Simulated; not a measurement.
# SiHF₂ (doublet): PBE, r2SCAN, PBE0, B3LYP, wB97M-V, B2PLYP, RPA-PBE over vertical spin and charge gaps, cc-pVDZ, part 2 of 3

Gaussian basis; cc-pVDZ, all electrons in the functionals, frozen cores in the correlation of double hybrids and RPA. Earlier steps stand in the parts before.

## 12. PBE0, charge 1, singlet

File in.yaml:

```yaml
crystal:
  periodic: [false, false, false]
  atoms:
    - {symbol: Si, position_ang: [-0.130217, -0.507043, 0.000000]}
    - {symbol: F, position_ang: [0.070738, 0.415258, -1.281724]}
    - {symbol: F, position_ang: [0.070738, 0.415259, 1.281724]}
    - {symbol: H, position_ang: [0.961743, -1.525831, 0.000001]}
basis:
  gaussian: {orbitals: cc-pVDZ}
total_charge: 1
hamiltonian: {xc: {name: PBE0}}
output: {orbitals: {seedname: orbitals}}
```

Command:

```bash
$ dft run in.yaml --threads 1 --pin off --events-out ev --progress --plain --max-ram 4096MiB --backend cpu
```

Output, shortened:

```text
Functional definition: PBE0
  name "PBE0"
  cite "Adamo & Barone, J. Chem. Phys. 110, 6158 (1999) doi:10.1063/1.478522"
  cite "Perdew, Burke & Ernzerhof, Phys. Rev. Lett. 77, 3865 (1996) doi:10.1103/PhysRevLett.77.3865"
  parent pbe
[...]
485 factors; integrals over basis functions are off by at most 9.9e-4 eV
[...]
mean field -13310.74388647 eV, -489.1608154814 hartree, gradient 5.9e-5 eV, S^2 0.000000; 0 other end points of the search recorded, 0 dependent functions left out
reference -13310.74390541 eV, -489.1608161777 hartree; 16, 16 occupied and 35, 35 virtual orbitals, 485 factors
Total energy: -13310.74390541 eV, -489.1608161777 hartree
```

Run time: 0.58 s. Hardware: 1 thread of AMD EPYC 7R13, shared host.

From charge 0, doublet: +222.8 kcal/mol.

## 13. PBE0, charge 1, triplet

Edit in.yaml of step 12 so:

```diff
@@ -10,2 +10,3 @@
 total_charge: 1
+magnetization: {spin_polarized: true, initial_magnetization: 2}
 hamiltonian: {xc: {name: PBE0}}
```

Launched as before.

Output, shortened:

```text
Functional definition: PBE0
  name "PBE0"
  cite "Adamo & Barone, J. Chem. Phys. 110, 6158 (1999) doi:10.1063/1.478522"
  cite "Perdew, Burke & Ernzerhof, Phys. Rev. Lett. 77, 3865 (1996) doi:10.1103/PhysRevLett.77.3865"
  parent pbe
[...]
485 factors; integrals over basis functions are off by at most 9.9e-4 eV
[...]
mean field -13306.71352657 eV, -489.0127024871 hartree, gradient 4.8e-5 eV, S^2 2.008775; 3 other end points of the search recorded, 0 dependent functions left out
reference -13306.71354609 eV, -489.0127032044 hartree; 17, 15 occupied and 34, 36 virtual orbitals, 485 factors
Total energy: -13306.71354609 eV, -489.0127032044 hartree
```

Run time: 1.8 s. Hardware: 1 thread of AMD EPYC 7R13, shared host.

From the report: ⟨S²⟩ of the determinant 2.009 (pure triplet: 2.00).

From charge 0, doublet: +315.7 kcal/mol.

## 14. B3LYP, charge 0, doublet

Edit in.yaml of step 13 so:

```diff
@@ -9,5 +9,3 @@
   gaussian: {orbitals: cc-pVDZ}
-total_charge: 1
-magnetization: {spin_polarized: true, initial_magnetization: 2}
-hamiltonian: {xc: {name: PBE0}}
-output: {orbitals: {seedname: orbitals}}
+magnetization: {spin_polarized: true, initial_magnetization: 1}
+hamiltonian: {xc: {name: B3LYP}}
```

The command is unchanged.

Output, shortened:

```text
Functional definition: B3LYP
  name "B3LYP"
  cite "Stephens, Devlin, Chabalowski & Frisch, J. Phys. Chem. 98, 11623 (1994) doi:10.1021/j100096a001"
  cite "Becke, Phys. Rev. A 38, 3098 (1988) doi:10.1103/PhysRevA.38.3098"
  cite "Lee, Yang & Parr, Phys. Rev. B 37, 785 (1988) doi:10.1103/PhysRevB.37.785"
  cite "Vosko, Wilk & Nusair, Can. J. Phys. 58, 1200 (1980) doi:10.1139/p80-159"
[...]
485 factors; integrals over basis functions are off by at most 9.9e-4 eV
[...]
mean field -13329.37747834 eV, -489.8455873523 hartree, gradient 3.2e-5 eV, S^2 0.751716; 0 other end points of the search recorded, 0 dependent functions left out
reference -13329.37765277 eV, -489.8455937625 hartree; 17, 16 occupied and 34, 35 virtual orbitals, 485 factors
Total energy: -13329.37765277 eV, -489.8455937625 hartree
```

Run time: 1.1 s. Hardware: 1 thread of AMD EPYC 7R13, shared host.

From the report: ⟨S²⟩ of the determinant 0.752 (pure doublet: 0.75).

## 15. B3LYP, charge 0, quartet

Edit in.yaml of step 14 so:

```diff
@@ -9,3 +9,3 @@
   gaussian: {orbitals: cc-pVDZ}
-magnetization: {spin_polarized: true, initial_magnetization: 1}
+magnetization: {spin_polarized: true, initial_magnetization: 3}
 hamiltonian: {xc: {name: B3LYP}}
```

Same command.

Output, shortened:

```text
Functional definition: B3LYP
  name "B3LYP"
  cite "Stephens, Devlin, Chabalowski & Frisch, J. Phys. Chem. 98, 11623 (1994) doi:10.1021/j100096a001"
  cite "Becke, Phys. Rev. A 38, 3098 (1988) doi:10.1103/PhysRevA.38.3098"
  cite "Lee, Yang & Parr, Phys. Rev. B 37, 785 (1988) doi:10.1103/PhysRevB.37.785"
  cite "Vosko, Wilk & Nusair, Can. J. Phys. 58, 1200 (1980) doi:10.1139/p80-159"
[...]
485 factors; integrals over basis functions are off by at most 9.9e-4 eV
[...]
mean field -13320.08535233 eV, -489.5041080201 hartree, gradient 2.5e-5 eV, S^2 3.754727; 3 other end points of the search recorded, 0 dependent functions left out
reference -13320.08554216 eV, -489.5041149962 hartree; 18, 15 occupied and 33, 36 virtual orbitals, 485 factors
Total energy: -13320.08554216 eV, -489.5041149962 hartree
```

Wall time 1.6 s (1 thread of AMD EPYC 7R13, shared host).

From the report: ⟨S²⟩ of the determinant 3.755 (pure quartet: 3.75).

From charge 0, doublet: +214.3 kcal/mol.

## 16. B3LYP, charge 1, singlet

Edit in.yaml of step 15 so:

```diff
@@ -9,3 +9,3 @@
   gaussian: {orbitals: cc-pVDZ}
-magnetization: {spin_polarized: true, initial_magnetization: 3}
+total_charge: 1
 hamiltonian: {xc: {name: B3LYP}}
```

The command is unchanged.

Output, shortened:

```text
Functional definition: B3LYP
  name "B3LYP"
  cite "Stephens, Devlin, Chabalowski & Frisch, J. Phys. Chem. 98, 11623 (1994) doi:10.1021/j100096a001"
  cite "Becke, Phys. Rev. A 38, 3098 (1988) doi:10.1103/PhysRevA.38.3098"
  cite "Lee, Yang & Parr, Phys. Rev. B 37, 785 (1988) doi:10.1103/PhysRevB.37.785"
  cite "Vosko, Wilk & Nusair, Can. J. Phys. 58, 1200 (1980) doi:10.1139/p80-159"
[...]
485 factors; integrals over basis functions are off by at most 9.9e-4 eV
[...]
mean field -13319.78144347 eV, -489.4929395753 hartree, gradient 4.9e-6 eV, S^2 0.000000; 0 other end points of the search recorded, 0 dependent functions left out
reference -13319.78161134 eV, -489.4929457446 hartree; 16, 16 occupied and 35, 35 virtual orbitals, 485 factors
Total energy: -13319.78161134 eV, -489.4929457446 hartree
```

Wall time 0.57 s (1 thread of AMD EPYC 7R13, shared host).

From charge 0, doublet: +221.3 kcal/mol.

## 17. B3LYP, charge 1, triplet

Edit in.yaml of step 16 so:

```diff
@@ -10,2 +10,3 @@
 total_charge: 1
+magnetization: {spin_polarized: true, initial_magnetization: 2}
 hamiltonian: {xc: {name: B3LYP}}
```

Same command.

Output, shortened:

```text
Functional definition: B3LYP
  name "B3LYP"
  cite "Stephens, Devlin, Chabalowski & Frisch, J. Phys. Chem. 98, 11623 (1994) doi:10.1021/j100096a001"
  cite "Becke, Phys. Rev. A 38, 3098 (1988) doi:10.1103/PhysRevA.38.3098"
  cite "Lee, Yang & Parr, Phys. Rev. B 37, 785 (1988) doi:10.1103/PhysRevB.37.785"
  cite "Vosko, Wilk & Nusair, Can. J. Phys. 58, 1200 (1980) doi:10.1139/p80-159"
[...]
485 factors; integrals over basis functions are off by at most 9.9e-4 eV
[...]
mean field -13315.70506952 eV, -489.3431355957 hartree, gradient 2.6e-5 eV, S^2 2.007739; 3 other end points of the search recorded, 0 dependent functions left out
reference -13315.70523276 eV, -489.3431415947 hartree; 17, 15 occupied and 34, 36 virtual orbitals, 485 factors
Total energy: -13315.70523276 eV, -489.3431415947 hartree
```

It took 1.5 s on 1 thread of AMD EPYC 7R13, shared host.

From the report: ⟨S²⟩ of the determinant 2.008 (pure triplet: 2.00).

From charge 0, doublet: +315.3 kcal/mol.

## 18. wB97M-V, charge 0, doublet

Edit in.yaml of step 17 so:

```diff
@@ -9,4 +9,4 @@
   gaussian: {orbitals: cc-pVDZ}
-total_charge: 1
-magnetization: {spin_polarized: true, initial_magnetization: 2}
-hamiltonian: {xc: {name: B3LYP}}
+magnetization: {spin_polarized: true, initial_magnetization: 1}
+hamiltonian: {xc: {name: wB97M-V}}
+output: {forces: true, orbitals: {seedname: orbitals}}
```

The command is unchanged.

Output:

```text
Functional definition: wB97M-V
  name "wB97M-V"
  cite "Mardirossian & Head-Gordon, J. Chem. Phys. 144, 214110 (2016) doi:10.1063/1.4952647"
  cite "Becke, J. Chem. Phys. 107, 8554 (1997) doi:10.1063/1.475007"
  cite "Vydrov & Van Voorhis, J. Chem. Phys. 133, 244103 (2010) doi:10.1063/1.3521275"
  # Of w^i u^j: cxij and so on, Table III.
  parameter omega = 0.3/bohr
  parameter cx = 0.15
  parameter cx01 = 1.007
  parameter cx10 = 0.259
  parameter css00 = 0.443
  parameter css04 = -1.437
  parameter css10 = -4.535
  parameter css20 = -3.390
  parameter css43 = 4.278
  parameter cos00 = 1.000
  parameter cos10 = 1.358
  parameter cos20 = 2.924
  parameter cos21 = -8.812
  parameter cos60 = -1.390
  parameter cos61 = 9.142
  parameter b = 6.0
  parameter c = 0.01
  gx(w, u) = 1 - cx + cx01*u + cx10*w
  gss(w, u) = css00 + css04*u^4 + css10*w + css20*w^2 + css43*w^4*u^3
  gos(w, u) = cos00 + cos10*w + (cos20 + cos21*u)*w^2 + (cos60 + cos61*u)*w^6
  exchange = spin_sum(e_x_unif_sr(omega)*gx(b97_w, b97_u_x)) + cx*exact_x_sr(omega) + exact_x_lr(omega)
  correlation = spin_sum(e_c_pw_mod_same_spin*gss(b97_w, b97_u_same))
      + integral(e_c_pw_mod_opposite_spin*gos(b97_w_opposite, b97_u_opposite)) + vv10(b, c)
485 factors; integrals over basis functions are off by at most 9.9e-4 eV
127 factors; integrals over basis functions are off by at most 6.8e-6 eV
mean field evaluation 1: about -13324.5399 eV, gradient 2.6e1 eV
mean field evaluation 2: about -13324.3028 eV, gradient 3.1e1 eV
mean field evaluation 4: about -13326.9350 eV, gradient 3.3e-1 eV
mean field evaluation 8: about -13326.9905 eV, gradient 3.6e-2 eV
mean field evaluation 16: about -13326.9905 eV, gradient 2.9e-5 eV
mean field -13326.99051756 eV, -489.7578681619 hartree, gradient 2.2e-5 eV, S^2 0.751321; 0 other end points of the search recorded, 0 dependent functions left out
the calculation of the forces begins
reference -13326.99054722 eV, -489.7578692517 hartree; 17, 16 occupied and 34, 35 virtual orbitals, 485 factors
Total energy: -13326.99054722 eV, -489.7578692517 hartree
Atom 0 at    -0.130217    -0.507043     0.000000 Å, force    -0.703906    -2.170809    -0.000000 eV/Å
Atom 1 at     0.070738     0.415258    -1.281724 Å, force     0.270562     1.143201    -1.592645 eV/Å
Atom 2 at     0.070738     0.415259     1.281724 Å, force     0.270562     1.143201     1.592645 eV/Å
Atom 3 at     0.961743    -1.525831     0.000001 Å, force     0.162782    -0.115593    -0.000000 eV/Å
Dipole moment:    -0.070144    -0.292962     0.000000 e Å
```

It took 4.9 s on 1 thread of AMD EPYC 7R13, shared host.

From the report: ⟨S²⟩ of the determinant 0.751 (pure doublet: 0.75).

## 19. wB97M-V, charge 0, quartet

Edit in.yaml of step 18 so:

```diff
@@ -9,3 +9,3 @@
   gaussian: {orbitals: cc-pVDZ}
-magnetization: {spin_polarized: true, initial_magnetization: 1}
+magnetization: {spin_polarized: true, initial_magnetization: 3}
 hamiltonian: {xc: {name: wB97M-V}}
```

Launched as before.

Output:

```text
Functional definition: wB97M-V
  name "wB97M-V"
  cite "Mardirossian & Head-Gordon, J. Chem. Phys. 144, 214110 (2016) doi:10.1063/1.4952647"
  cite "Becke, J. Chem. Phys. 107, 8554 (1997) doi:10.1063/1.475007"
  cite "Vydrov & Van Voorhis, J. Chem. Phys. 133, 244103 (2010) doi:10.1063/1.3521275"
  # Of w^i u^j: cxij and so on, Table III.
  parameter omega = 0.3/bohr
  parameter cx = 0.15
  parameter cx01 = 1.007
  parameter cx10 = 0.259
  parameter css00 = 0.443
  parameter css04 = -1.437
  parameter css10 = -4.535
  parameter css20 = -3.390
  parameter css43 = 4.278
  parameter cos00 = 1.000
  parameter cos10 = 1.358
  parameter cos20 = 2.924
  parameter cos21 = -8.812
  parameter cos60 = -1.390
  parameter cos61 = 9.142
  parameter b = 6.0
  parameter c = 0.01
  gx(w, u) = 1 - cx + cx01*u + cx10*w
  gss(w, u) = css00 + css04*u^4 + css10*w + css20*w^2 + css43*w^4*u^3
  gos(w, u) = cos00 + cos10*w + (cos20 + cos21*u)*w^2 + (cos60 + cos61*u)*w^6
  exchange = spin_sum(e_x_unif_sr(omega)*gx(b97_w, b97_u_x)) + cx*exact_x_sr(omega) + exact_x_lr(omega)
  correlation = spin_sum(e_c_pw_mod_same_spin*gss(b97_w, b97_u_same))
      + integral(e_c_pw_mod_opposite_spin*gos(b97_w_opposite, b97_u_opposite)) + vv10(b, c)
485 factors; integrals over basis functions are off by at most 9.9e-4 eV
127 factors; integrals over basis functions are off by at most 6.8e-6 eV
mean field evaluation 1: about -13315.7235 eV, gradient 1.9e1 eV
mean field evaluation 2: about -13315.7989 eV, gradient 2.1e1 eV
mean field evaluation 4: about -13317.2541 eV, gradient 1.1e0 eV
mean field evaluation 8: about -13317.3761 eV, gradient 8.1e-2 eV
mean field evaluation 16: about -13317.3765 eV, gradient 2.0e-3 eV
mean field evaluation 32: about -13317.3665 eV, gradient 5.2e-1 eV
mean field -13317.37649062 eV, -489.4045591882 hartree, gradient 1.2e-5 eV, S^2 3.754436; 3 other end points of the search recorded, 0 dependent functions left out
the calculation of the forces begins
reference -13317.37652199 eV, -489.4045603411 hartree; 18, 15 occupied and 33, 36 virtual orbitals, 485 factors
Total energy: -13317.37652199 eV, -489.4045603411 hartree
Atom 0 at    -0.130217    -0.507043     0.000000 Å, force    -5.792777    -4.289814    -0.000000 eV/Å
Atom 1 at     0.070738     0.415258    -1.281724 Å, force     1.356920     2.984334    -2.047720 eV/Å
Atom 2 at     0.070738     0.415259     1.281724 Å, force     1.356920     2.984334     2.047720 eV/Å
Atom 3 at     0.961743    -1.525831     0.000001 Å, force     3.078938    -1.678854     0.000000 eV/Å
Dipole moment:     0.292607    -0.214919    -0.000000 e Å
```

Wall time 7.5 s (1 thread of AMD EPYC 7R13, shared host).

From the report: ⟨S²⟩ of the determinant 3.754 (pure quartet: 3.75).

From charge 0, doublet: +221.7 kcal/mol.

## 20. wB97M-V, charge 1, singlet

Edit in.yaml of step 19 so:

```diff
@@ -9,4 +9,4 @@
   gaussian: {orbitals: cc-pVDZ}
-magnetization: {spin_polarized: true, initial_magnetization: 3}
+total_charge: 1
 hamiltonian: {xc: {name: wB97M-V}}
-output: {forces: true, orbitals: {seedname: orbitals}}
+output: {orbitals: {seedname: orbitals}}
```

The command is unchanged.

Output, shortened:

```text
Functional definition: wB97M-V
  name "wB97M-V"
  cite "Mardirossian & Head-Gordon, J. Chem. Phys. 144, 214110 (2016) doi:10.1063/1.4952647"
  cite "Becke, J. Chem. Phys. 107, 8554 (1997) doi:10.1063/1.475007"
  cite "Vydrov & Van Voorhis, J. Chem. Phys. 133, 244103 (2010) doi:10.1063/1.3521275"
  # Of w^i u^j: cxij and so on, Table III.
[...]
  gx(w, u) = 1 - cx + cx01*u + cx10*w
[...]
485 factors; integrals over basis functions are off by at most 9.9e-4 eV
127 factors; integrals over basis functions are off by at most 6.8e-6 eV
[...]
mean field -13317.61887006 eV, -489.4134664686 hartree, gradient 1.7e-5 eV, S^2 0.000000; 0 other end points of the search recorded, 0 dependent functions left out
reference -13317.61889978 eV, -489.4134675605 hartree; 16, 16 occupied and 35, 35 virtual orbitals, 485 factors
Total energy: -13317.61889978 eV, -489.4134675605 hartree
```

Run time: 2.1 s. Hardware: 1 thread of AMD EPYC 7R13, shared host.

From charge 0, doublet: +216.1 kcal/mol.

## 21. wB97M-V, charge 1, triplet

Edit in.yaml of step 20 so:

```diff
@@ -10,2 +10,3 @@
 total_charge: 1
+magnetization: {spin_polarized: true, initial_magnetization: 2}
 hamiltonian: {xc: {name: wB97M-V}}
```

The command is unchanged.

Output, shortened:

```text
Functional definition: wB97M-V
  name "wB97M-V"
  cite "Mardirossian & Head-Gordon, J. Chem. Phys. 144, 214110 (2016) doi:10.1063/1.4952647"
  cite "Becke, J. Chem. Phys. 107, 8554 (1997) doi:10.1063/1.475007"
  cite "Vydrov & Van Voorhis, J. Chem. Phys. 133, 244103 (2010) doi:10.1063/1.3521275"
  # Of w^i u^j: cxij and so on, Table III.
[...]
  gx(w, u) = 1 - cx + cx01*u + cx10*w
[...]
485 factors; integrals over basis functions are off by at most 9.9e-4 eV
127 factors; integrals over basis functions are off by at most 6.8e-6 eV
[...]
mean field -13313.12785215 eV, -489.2484246043 hartree, gradient 4.2e-5 eV, S^2 2.007329; 2 other end points of the search recorded, 0 dependent functions left out
reference -13313.12788121 eV, -489.2484256723 hartree; 17, 15 occupied and 34, 36 virtual orbitals, 485 factors
Total energy: -13313.12788121 eV, -489.2484256723 hartree
```

It took 6.5 s on 1 thread of AMD EPYC 7R13, shared host.

From the report: ⟨S²⟩ of the determinant 2.007 (pure triplet: 2.00).

From charge 0, doublet: +319.7 kcal/mol.

(Part 2 of 3 ends here.)
